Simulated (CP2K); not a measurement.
# PM3 run of CHCl2F (dichlorofluoromethane)

Aim: the energy change on altering one bond length of CHCl2F (dichlorofluoromethane) at PM3, from 2 runs. 

The results are computed with CP2K 2026.2.

6 further runs of the same task are left out: 3 that didn't finish, 3 set aside as unsound or not needed.

**Measured values to compare with.**

NIST CCCBDB quotes, for the gas: dipole moment 1.29 D.

The results are compared with them further down.

### Step 1. The molecule

CHCl2F: 5 atoms, total charge 0, spin state singlet. As SMILES, `FC(Cl)Cl`. Geometry: relaxed at PBE0-D4/def2-TZVP.

Bond lengths: F1–C2 1.340 Å, C2–Cl3 1.759 Å, C2–Cl4 1.759 Å, C2–H5 1.088 Å. Angles: F1–C2–Cl3 109.4°, F1–C2–Cl4 109.4°, Cl3–C2–Cl4 111.6°, F1–C2–H5 109.7°, Cl3–C2–H5 108.4°, Cl4–C2–H5 108.4°.

### Step 2. The energy at PM3

The input, molecule.xyz:

```xyz
5

F     -0.590600     0.132500     1.230400
C      0.006400     0.099400     0.030700
Cl     1.459900    -0.886800     0.126900
Cl    -1.120400    -0.525200    -1.167100
H      0.294600     1.106400    -0.262500
```

The input, molecule.inp:

```
&global
  project_name molecule
  run_type ENERGY
  print_level MEDIUM
&end global

&force_eval
  method QUICKSTEP
  &dft
    # Quickstep
    &qs
      method PM3
      eps_default 1.0E-10
      &se
        &coulomb
          cutoff [angstrom] 50
          rc_range [angstrom] 0
        &end coulomb
        &exchange
          cutoff [angstrom] 50
          rc_range [angstrom] 0
        &end exchange
      &end se
    &end qs
    # cluster boundary conditions
    &poisson
      periodic NONE
      poisson_solver ANALYTIC
    &end poisson
    # self-consistent field
    &scf
      scf_guess ATOMIC
      eps_scf 1.0E-06
      max_scf 100
      added_mos 2
      &diagonalization
        algorithm STANDARD
      &end diagonalization
      &mixing
        method DIRECT_P_MIXING
        alpha 0.4
      &end mixing
    &end scf
    &print
      &moments
        periodic F
        reference COM
        max_moment 1
      &end moments
      &mo ON
        energies T
        occupation_numbers T
        ndigits 6
        &each
          qs_scf 0
        &end each
        add_last NUMERIC
      &end mo
      &hirshfeld OFF
      &end hirshfeld
    &end print
  &end dft
  &subsys
    # vacuum box
    &cell
      abc 18.6 18 18.4
      periodic NONE
    &end cell
    &topology
      coord_file_name molecule.xyz
      coord_file_format XYZ
      &center_coordinates
      &end center_coordinates
    &end topology
  &end subsys
&end force_eval
```

The run is started by

```console
OMP_NUM_THREADS=1 cp2k.psmp molecule.inp > molecule.out
```

The log of the run:

```text
CP2K| version string:                                       CP2K version 2026.2
[...]
 GLOBAL| Method name                                                        CP2K
[...]
 GLOBAL| Run type                                                         ENERGY
[...]
                             - Atoms:                                          5
[...]
                             - Spherical basis functions:                     17
[...]
 Number of electrons:                                                         26
[...]
     1 P_Mix/Diag. 0.40E+00    0.0     0.71446709       -40.8983666040 -4.09E+01
[...]
    18 DIIS/Diag.  0.26E-06    0.0     0.00000066       -44.3874664841 -1.03E-11
  *** SCF run converged in    18 steps ***
  Core-core repulsion energy [eV]:                           1524.15720281709537
  Core Hamiltonian energy [eV]:                             -1915.02820538982814
  Two-electron integral energy [eV]:                        -1633.94677269110935
  Electronic energy [eV]:                                   -2732.00159173538259
  Total energy [eV]:                                        -1207.84438891828745
  Atomic reference energy [eV]:                              1205.21354899518815
  Heat of formation [kcal/mol]:                               -60.66861469146333
[...]
 SE_DIPOLE| Moment [Debye]         -0.44527302      -0.90385479       0.63537460
 SE_DIPOLE| Derivative [a.u.]       0.00000000       0.00000000       0.00000000
 ENERGY| Total FORCE_EVAL ( QS ) energy [hartree]            -44.387466484078502
[...]
```

Run time: 0.85 s. Hardware: 1 thread of Intel Xeon Platinum 8488C (Sapphire Rapids), shared host; peak memory 0.25 GiB.

### Step 3. The distorted shape

molecule.xyz, as its differences from that of step 2:

```diff
@@ -2,3 +2,3 @@
 
-F     -0.590600     0.132500     1.230400
+F     -0.889116     0.149051     1.830283
 C      0.006400     0.099400     0.030700
```

The input, molecule.inp:

```
&GLOBAL
 PROJECT_NAME molecule
 RUN_TYPE ENERGY
 PRINT_LEVEL MEDIUM
&END GLOBAL
&FORCE_EVAL
 METHOD Quickstep
 &DFT
  &QS
   METHOD PM3
   EPS_DEFAULT 1.0E-10
   &SE
    &COULOMB
     CUTOFF [angstrom] 50
     RC_RANGE [angstrom] 0
    &END COULOMB
    &EXCHANGE
     CUTOFF [angstrom] 50
     RC_RANGE [angstrom] 0
    &END EXCHANGE
   &END SE
  &END QS
  &POISSON
   PERIODIC NONE
   POISSON_SOLVER ANALYTIC
  &END POISSON
  &SCF
   SCF_GUESS ATOMIC
   EPS_SCF 1.0E-06
   MAX_SCF 100
   ADDED_MOS 2
   &DIAGONALIZATION
    ALGORITHM STANDARD
   &END DIAGONALIZATION
   &MIXING
    METHOD DIRECT_P_MIXING
    ALPHA 0.4
   &END MIXING
  &END SCF
  &PRINT
   &MOMENTS
    PERIODIC F
    REFERENCE COM
    MAX_MOMENT 1
   &END MOMENTS
   &MO ON
    ENERGIES T
    OCCUPATION_NUMBERS T
    NDIGITS 6
    &EACH
     QS_SCF 0
    &END EACH
    ADD_LAST NUMERIC
   &END MO
   &HIRSHFELD OFF
   &END HIRSHFELD
  &END PRINT
 &END DFT
 &SUBSYS
  &CELL
   ABC 18.6 18 19
   PERIODIC NONE
  &END CELL
  &TOPOLOGY
   COORD_FILE_NAME molecule.xyz
   COORD_FILE_FORMAT XYZ
   &CENTER_COORDINATES
   &END CENTER_COORDINATES
  &END TOPOLOGY
 &END SUBSYS
&END FORCE_EVAL
```

The run is started by

```console
OMP_NUM_THREADS=1 cp2k.psmp -i molecule.inp > molecule.out 2>&1
```

The log of the run:

```text
CP2K| version string:                                       CP2K version 2026.2
[...]
 GLOBAL| Method name                                                        CP2K
[...]
 GLOBAL| Run type                                                         ENERGY
[...]
                             - Atoms:                                          5
[...]
                             - Spherical basis functions:                     17
[...]
 Number of electrons:                                                         26
[...]
     1 P_Mix/Diag. 0.40E+00    0.0     0.73473824       -41.1847022086 -4.12E+01
[...]
    21 DIIS/Diag.  0.26E-06    0.0     0.00000083       -44.2485061417 -1.22E-11
  *** SCF run converged in    21 steps ***
  Core-core repulsion energy [eV]:                           1384.24933229046223
  Core Hamiltonian energy [eV]:                             -1917.23487433199898
  Two-electron integral energy [eV]:                        -1342.15508731645559
  Electronic energy [eV]:                                   -2588.31241799022700
  Total energy [eV]:                                        -1204.06308569976454
  Atomic reference energy [eV]:                              1205.21354899518815
  Heat of formation [kcal/mol]:                                26.53031595495197
[...]
 SE_DIPOLE| Moment [Debye]         -1.62379487      -0.31145736       3.15094014
 SE_DIPOLE| Derivative [a.u.]       0.00000000       0.00000000       0.00000000
 ENERGY| Total FORCE_EVAL ( QS ) energy [hartree]            -44.248506141655056
[...]
```

Run time: 0.91 s. Hardware: 1 thread of Intel Xeon Platinum 8488C (Sapphire Rapids), shared host; peak memory 0.25 GiB.

### Step 4. What came out

At PM3:

| quantity | value |
| --- | --- |
| first shape: total energy | -44.38747 Eh |
| first shape: dipole moment | 1.19 D |
| first shape: HOMO energy | -11.08 eV |
| first shape: LUMO energy | -0.17 eV |
| first shape: HOMO–LUMO gap | 10.91 eV |
| first shape: heat of formation | -60.7 kcal/mol |
| distorted shape: total energy | -44.24851 Eh |
| distorted shape: dipole moment | 3.56 D |
| distorted shape: HOMO energy | -11.32 eV |
| distorted shape: LUMO energy | -2.11 eV |
| distorted shape: HOMO–LUMO gap | 9.21 eV |
| distorted shape: heat of formation | 26.5 kcal/mol |
| energy change with the F1–C2 bond stretched from 1.340 to 2.011 Å | 3.781 eV |

One bond (distorted shape) is far stretched, which a spin-restricted single reference describes badly. With the F1–C2 bond stretched from 1.340 to 2.011 Å the energy rises by 3.78 eV (365 kJ/mol). The first shape isn't relaxed at this level, so the change isn't measured from a minimum. A restricted reference can't describe the breaking bond well at this length. The measured dipole moment is 1.29 D (NIST CCCBDB); the computed value is 0.10 D (8 %) too low.
